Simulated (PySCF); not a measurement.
**[PH4]+ (phosphonium) at wB97X-V/STO-6G**

What is the vertical ionisation energy of [PH4]+ (phosphonium) at wB97X-V/STO-6G? Input form: a Python script.

The results are computed with PySCF 2.14.0.

15 further runs of the same task are left out: 2 that didn't finish, 13 set aside as unsound or not needed.

### 1 Starting point

[PH4]+: 5 atoms, total charge +1, spin state singlet. As SMILES, `[PH4+]`. The shape is that of a GFN2-xTB optimisation.

Bond lengths: P1–H2 1.375 Å, P1–H3 1.375 Å, P1–H4 1.375 Å, P1–H5 1.375 Å. Angles: H2–P1–H3 109.5°, H2–P1–H4 109.5°, H2–P1–H5 109.5°, H3–P1–H4 109.5°, H3–P1–H5 109.5°, H4–P1–H5 109.5°.

### 2 The energy at wB97X-V/STO-6G

run.py reads:

```python
from pyscf import gto, dft

molecule = gto.M(
    atom='''
P     -0.000020     0.000000     0.000050
H      1.357460    -0.061330     0.210450
H     -0.617320    -1.016050     0.691010
H     -0.261860    -0.133750    -1.343340
H     -0.478250     1.211140     0.441830
''',
    basis='sto-6g',
    verbose=4,
    max_memory=1860,
    charge=1,
)

ks = dft.RKS(molecule)
ks.xc = 'wb97x-v'
ks.nlcgrids.level = 1
ks.conv_tol = 1e-10
ks.grids.level = 5
ks.kernel()
if not ks.converged:
    ks = ks.newton().run(ks.mo_coeff, ks.mo_occ)

etot = ks.e_tot
print(f'total energy: {etot:.8f} hartree')
```

Launch:

```console
$ OMP_NUM_THREADS=1 python run.py
```

The program printed:

```text
PySCF version 2.14.0

[INPUT] num. atoms = 5
[INPUT] num. electrons = 18
[INPUT] charge = 1
[INPUT] spin (= nelec alpha-beta = 2S) = 0
[INPUT] symmetry False subgroup None
[INPUT] Mole.unit = angstrom
[INPUT] Symbol           X                Y                Z      unit          X                Y                Z       unit  Magmom
[INPUT]  1 P     -0.000020000000   0.000000000000   0.000050000000 AA   -0.000037794522   0.000000000000   0.000094486306 Bohr   0.0
[INPUT]  2 H      1.357460000000  -0.061330000000   0.210450000000 AA    2.565227625052  -0.115896903220   0.397692862915 Bohr   0.0
[INPUT]  3 H     -0.617320000000  -1.016050000000   0.691010000000 AA   -1.166565731217  -1.920056228864   1.305819649336 Bohr   0.0
[INPUT]  4 H     -0.261860000000  -0.133750000000  -1.343340000000 AA   -0.494843682979  -0.252750869161  -2.538544692173 Bohr   0.0
[INPUT]  5 H     -0.478250000000   1.211140000000   0.441830000000 AA   -0.903761519073   2.288722898506   0.834937693617 Bohr   0.0

nuclear repulsion = 24.5037951548301
number of shells = 9
number of NR pGTOs = 78
number of NR cGTOs = 13
basis = sto-6g
ecp = {}

******** <class 'pyscf.dft.rks.RKS'> ********
method = RKS
initial guess = minao
damping factor = 0
level_shift factor = 0
DIIS = <class 'pyscf.scf.diis.CDIIS'>
diis_start_cycle = 1
diis_space = 8
diis_damp = 0
SCF conv_tol = 1e-10
SCF conv_tol_grad = None
SCF max_cycles = 50
direct_scf = True
direct_scf_tol = 1e-13
XC library pyscf.dft.libxc version 7.0.0
    S. Lehtola, C. Steigemann, M. J.T. Oliveira, and M. A.L. Marques.,  SoftwareX 7, 1–5 (2018)
XC functionals = wb97x-v
    N. Mardirossian and M. Head-Gordon.,  Phys. Chem. Chem. Phys. 16, 9904-9924 (2014)
radial grids:
    Treutler-Ahlrichs [JCP 102, 346 (1995); DOI:10.1063/1.469408] (M4) radial grids

becke partition: Becke, JCP 88, 2547 (1988); DOI:10.1063/1.454033
pruning grids: <function nwchem_prune>
grids dens level: 5
symmetrized grids: False
atomic radii adjust function: <function treutler_atomic_radii_adjust>
** Following is NLC and NLC Grids **
NLC functional = wb97x-v
radial grids:
    Treutler-Ahlrichs [JCP 102, 346 (1995); DOI:10.1063/1.469408] (M4) radial grids

becke partition: Becke, JCP 88, 2547 (1988); DOI:10.1063/1.454033
pruning grids: <function nwchem_prune>
grids dens level: 1
symmetrized grids: False
atomic radii adjust function: <function treutler_atomic_radii_adjust>
small_rho_cutoff = 0
Set gradient conv threshold to 1e-05
Initial guess from minao.
tot grids = 137752
tot grids = 16304
init E= -342.225414228649
  HOMO = -0.46558283540817  LUMO = 0.288657518519901  gap/eV = 20.52393
cycle= 1 E= -342.241735858912  delta_E= -0.0163  |g|= 0.174  |ddm|= 2.06
  HOMO = -0.822662089218635  LUMO = 0.0521916299791935  gap/eV = 23.80598
cycle= 2 E= -342.253024659659  delta_E= -0.0113  |g|= 0.0532  |ddm|= 0.368
  HOMO = -0.803700060321634  LUMO = 0.0655018703798987  gap/eV = 23.65219
cycle= 3 E= -342.253920953329  delta_E= -0.000896  |g|= 0.00138  |ddm|= 0.0784
  HOMO = -0.803471032649596  LUMO = 0.0658334228930899  gap/eV = 23.65498
cycle= 4 E= -342.25392174334  delta_E= -7.9e-07  |g|= 0.000209  |ddm|= 0.00264
  HOMO = -0.803474614679797  LUMO = 0.0658568046111176  gap/eV = 23.65571
cycle= 5 E= -342.253921768965  delta_E= -2.56e-08  |g|= 2.77e-06  |ddm|= 0.000572
  HOMO = -0.803474368932901  LUMO = 0.0658573923033713  gap/eV = 23.65572
cycle= 6 E= -342.253921768968  delta_E= -3.24e-12  |g|= 2.03e-08  |ddm|= 5.54e-06
  HOMO = -0.803474356671898  LUMO = 0.0658573961861404  gap/eV = 23.65572
Extra cycle  E= -342.253921768968  delta_E= -2.27e-13  |g|= 2.56e-09  |ddm|= 1.86e-08
converged SCF energy = -342.253921768968
total energy: -342.25392177 hartree
```

Run time: 9.9 s. Hardware: 1 thread of Arm Neoverse V1, shared host; peak memory 0.2 GiB.

### 3 Doublet [PH4]2+, same level

run.py reads:

```python
from pyscf import gto, dft

mol = gto.Mole()
mol.atom = [
    ('P', (-0.000020, -0.000000, 0.000050)),
    ('H', (1.357460, -0.061330, 0.210450)),
    ('H', (-0.617320, -1.016050, 0.691010)),
    ('H', (-0.261860, -0.133750, -1.343340)),
    ('H', (-0.478250, 1.211140, 0.441830)),
]
mol.verbose = 3
mol.charge = 2
mol.basis = 'sto-6g'
mol.max_memory = 1860
mol.spin = 1
mol.build()

myscf = dft.UKS(mol, xc='wb97x-v')
myscf.grids.level = 5
myscf.nlcgrids.level = 1
myscf.conv_tol = 1e-10
myscf.kernel()
if not myscf.converged:
    myscf = myscf.newton().run(myscf.mo_coeff, myscf.mo_occ)

e_tot = myscf.e_tot
print('Final energy', e_tot)
```

Launch:

```console
$ OMP_NUM_THREADS=1 python run.py
```

The program printed:

```text
converged SCF energy = -341.413176456452  <S^2> = 0.75322071  2S+1 = 2.0032181
Final energy -341.4131764564517
```

It took 24 s on 1 thread of Arm Neoverse V1, shared host; peak memory 0.21 GiB.

### 4 Outcome

Level: wB97X-V/STO-6G.

```
                                            quantity          value
                        singlet [PH4]+: total energy  -342.25392 Eh
                         singlet [PH4]+: HOMO energy      -21.86 eV
                         singlet [PH4]+: LUMO energy        1.79 eV
                       singlet [PH4]+: HOMO–LUMO gap       23.66 eV
                       doublet [PH4]2+: total energy  -341.41318 Eh
 doublet [PH4]2+: HOMO energy (highest over α and β)      -30.92 eV
  doublet [PH4]2+: LUMO energy (lowest over α and β)      -23.86 eV
                               doublet [PH4]2+: ⟨S²⟩          0.753
vertical ionisation energy (to the doublet dication)      22.878 eV
```

What this shows: The vertical ionisation energy comes to 22.88 eV (528 kcal/mol). The negative HOMO energy of the first species, 21.86 eV, lies 1.01 eV below that difference. In a minimal basis such a difference can be off by several eV, whatever the method. Mulliken charges (singlet [PH4]+) run from +0.09 on H2 to +0.62 on P1.
